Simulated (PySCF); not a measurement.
# HF (hydrogen fluoride) at BLYP/cc-pVTZ

Aim: the energy change on altering one bond length of HF (hydrogen fluoride) at BLYP/cc-pVTZ, from 2 runs. Input form: a Python script.

The results are computed with PySCF 2.14.0.

4 further runs of the same task are left out: 4 set aside as unsound or not needed.

**The experiment to reproduce.**

NIST CCCBDB quotes, for the gas: dipole moment 1.82 D.

How close the calculation comes is told below.

### 1 The structure to begin with

HF: 2 atoms, total charge 0, spin state singlet. SMILES: `F`. The shape is that of a PBE0-D4/def2-TZVP optimisation.

Bond lengths: F1–H2 0.920 Å.

### 2 A single-point energy at BLYP/cc-pVTZ

Contents of input.py:

```python
# F
from pyscf import gto, dft

system = gto.M(
    atom='''
F   -0.390000   0.144600  -0.196400
H    0.390000  -0.144600   0.196400
''',
    spin=0,
    verbose=4,
    max_memory=1860,
    charge=0,
    basis='cc-pvtz',
)

mf = dft.RKS(system, xc='blyp')
mf.grids.level = 5
mf.conv_tol = 1e-10
mf.kernel()
if not mf.converged:
    mf = mf.newton().run(mf.mo_coeff, mf.mo_occ)

etot = mf.e_tot
print('Final energy', etot)
```

The run is started by

```console
OMP_NUM_THREADS=1 python input.py
```

Log:

```text
PySCF version 2.14.0

[INPUT] num. atoms = 2
[INPUT] num. electrons = 10
[INPUT] charge = 0
[INPUT] spin (= nelec alpha-beta = 2S) = 0
[INPUT] symmetry False subgroup None
[INPUT] Mole.unit = angstrom
[INPUT] Symbol           X                Y                Z      unit          X                Y                Z       unit  Magmom
[INPUT]  1 F     -0.390000000000   0.144600000000  -0.196400000000 AA   -0.736993188580   0.273254397612  -0.371142210865 Bohr   0.0
[INPUT]  2 H      0.390000000000  -0.144600000000   0.196400000000 AA    0.736993188580  -0.273254397612   0.371142210865 Bohr   0.0

nuclear repulsion = 5.17695231349631
number of shells = 15
number of NR pGTOs = 58
number of NR cGTOs = 44
basis = cc-pvtz
ecp = {}

******** <class 'pyscf.dft.rks.RKS'> ********
method = RKS
initial guess = minao
damping factor = 0
level_shift factor = 0
DIIS = <class 'pyscf.scf.diis.CDIIS'>
diis_start_cycle = 1
diis_space = 8
diis_damp = 0
SCF conv_tol = 1e-10
SCF conv_tol_grad = None
SCF max_cycles = 50
direct_scf = True
direct_scf_tol = 1e-13
XC library pyscf.dft.libxc version 7.0.0
    S. Lehtola, C. Steigemann, M. J.T. Oliveira, and M. A.L. Marques.,  SoftwareX 7, 1–5 (2018)
XC functionals = blyp
    A. D. Becke.,  Phys. Rev. A 38, 3098 (1988)
    C. Lee, W. Yang, and R. G. Parr.,  Phys. Rev. B 37, 785 (1988)
    B. Miehlich, A. Savin, H. Stoll, and H. Preuss.,  Chem. Phys. Lett. 157, 200 (1989)
radial grids:
    Treutler-Ahlrichs [JCP 102, 346 (1995); DOI:10.1063/1.469408] (M4) radial grids

becke partition: Becke, JCP 88, 2547 (1988); DOI:10.1063/1.454033
pruning grids: <function nwchem_prune>
grids dens level: 5
symmetrized grids: False
atomic radii adjust function: <function treutler_atomic_radii_adjust>
small_rho_cutoff = 0
Set gradient conv threshold to 1e-05
Initial guess from minao.
tot grids = 67424
init E= -100.433954096953
  HOMO = -0.45112504885449  LUMO = -0.00784151833794411  gap/eV = 12.06236
cycle= 1 E= -100.419520111613  delta_E= 0.0144  |g|= 0.586  |ddm|= 0.85
  HOMO = -0.192036320120074  LUMO = 0.0192059413261028  gap/eV = 5.74819
cycle= 2 E= -100.299096052727  delta_E= 0.12  |g|= 1.11  |ddm|= 0.597
  HOMO = -0.334249812810748  LUMO = -0.00247346630407463  gap/eV = 9.02809
cycle= 3 E= -100.47128086172  delta_E= -0.172  |g|= 0.0181  |ddm|= 0.376
  HOMO = -0.332174111536156  LUMO = -0.00060448909082389  gap/eV = 9.02247
cycle= 4 E= -100.471325400634  delta_E= -4.45e-05  |g|= 0.00625  |ddm|= 0.0135
  HOMO = -0.332832245111008  LUMO = -0.0012762666564381  gap/eV = 9.02210
cycle= 5 E= -100.471330276488  delta_E= -4.88e-06  |g|= 0.000885  |ddm|= 0.00299
  HOMO = -0.333005261924731  LUMO = -0.00132453558766521  gap/eV = 9.02549
cycle= 6 E= -100.471330394198  delta_E= -1.18e-07  |g|= 1.98e-05  |ddm|= 0.000354
  HOMO = -0.333002805684833  LUMO = -0.00132286592854136  gap/eV = 9.02547
cycle= 7 E= -100.471330394254  delta_E= -5.56e-11  |g|= 1.39e-06  |ddm|= 7.9e-06
  HOMO = -0.333002138182638  LUMO = -0.00132283464618155  gap/eV = 9.02545
Extra cycle  E= -100.471330394253  delta_E= 1.42e-13  |g|= 2.53e-06  |ddm|= 1.35e-06
converged SCF energy = -100.471330394253
Final energy -100.47133039425341
```

It took 1.8 s on 1 thread of Arm Neoverse V1, shared host; peak memory 0.23 GiB.

### 3 The distorted shape, same level

Contents of run.py:

```python
from pyscf import gto, dft

system = gto.M(
    atom=[
    ('F', (-0.507038, 0.187994, -0.255339)),
    ('H', (0.390000, -0.144600, 0.196400)),
],
    verbose=3,
    spin=0,
    basis='cc-pvtz',
    max_memory=1860,
    charge=0,
)

mf = dft.RKS(system, xc='blyp')
mf.conv_tol = 1e-10
mf.grids.level = 5
mf.kernel()
if not mf.converged:
    mf = mf.newton().run(mf.mo_coeff, mf.mo_occ)

etot = mf.e_tot
print('Final energy', etot)
```

The run is started by

```console
OMP_NUM_THREADS=1 python run.py
```

Log:

```text
converged SCF energy = -100.459782358352
Final energy -100.45978235835167
```

It took 1.9 s on 1 thread of Arm Neoverse V1, shared host; peak memory 0.23 GiB.

### 4 Outcome

At BLYP/cc-pVTZ:

| quantity | value |
| --- | --- |
| first shape: total energy | -100.47133 Eh |
| first shape: dipole moment | 1.78 D |
| first shape: HOMO energy | -9.06 eV |
| first shape: LUMO energy | -0.04 eV |
| first shape: HOMO–LUMO gap | 9.03 eV |
| distorted shape: total energy | -100.45978 Eh |
| distorted shape: dipole moment | 1.95 D |
| distorted shape: HOMO energy | -8.77 eV |
| distorted shape: LUMO energy | -1.16 eV |
| distorted shape: HOMO–LUMO gap | 7.61 eV |
| energy change with the F1–H2 bond stretched from 0.920 to 1.058 Å | 0.314 eV |

What this shows: With the F1–H2 bond stretched from 0.920 to 1.058 Å the energy rises by 0.31 eV (30.3 kJ/mol). The first shape isn't relaxed at this level, so the change isn't measured from a minimum. Experiment gives 1.82 D for the dipole moment (NIST CCCBDB), so the computed value is 0.04 D (2.3 %) too low.
